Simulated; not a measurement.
Results of revPBE (PAW) for fcc Cu.

Settings: plane-wave cutoff 520 eV, 26×26×26 k mesh, Fermi–Dirac smearing 0.05 eV, no spin polarisation, scalar-relativistic PAW data made under PBE.

Pressure at four volumes; x = ln(V/12.259 Å³). One pressure is withheld.

```json
[
 {"V (Å³/atom)": "11.523", "x": "-0.0619", "P (GPa)": "9.30"},
 {"V (Å³/atom)": "12.259", "x": "0.0000", "P (GPa)": "0.00"},
 {"V (Å³/atom)": "12.749", "x": "0.0392", "P (GPa)": "-4.56"},
 {"V (Å³/atom)": "12.994", "x": "0.0582", "P (GPa)": "?"}
]
```

Question: Pass a parabola P(x) through the three rows shown, estimate the bulk modulus and its pressure derivative near zero pressure, and predict the withheld pressure.

Answer: Slopes between the rows: (0.00 − (9.30))/(0.0000 − (-0.0619)) = -150.24 and (-4.56 − (0.00))/(0.0392 − (0.0000)) = -116.33 GPa. Their difference over the span 0.1011 is c = 33.91/0.1011 = 335.4 GPa, so P(x) = 9.30 + (-150.24)(x − (-0.0619)) + 335.4 (x − (-0.0619))(x − (0.0000)). At the middle row B = −dP/dx = −[-150.24 + 335.4 × 0.0619] = 129.5 GPa, and B′ = dB/dP = 2c/B = 5.2. At x = 0.0582 the parabola gives -6.40 GPa; the run gives -6.46 GPa. The Birch–Murnaghan fit to the energies at all volumes has B0 = 128 GPa and B′ = 5.1.

Measured, for comparison: bulk modulus 144 GPa (0 K value with the zero-point phonon effect removed, sources range from 140 to 145; as tabulated in Mejia-Rodriguez and Trickey (2018), arXiv:1807.09216). Computed less measured: bulk modulus -11 % (-9 % to -12 % over the range).
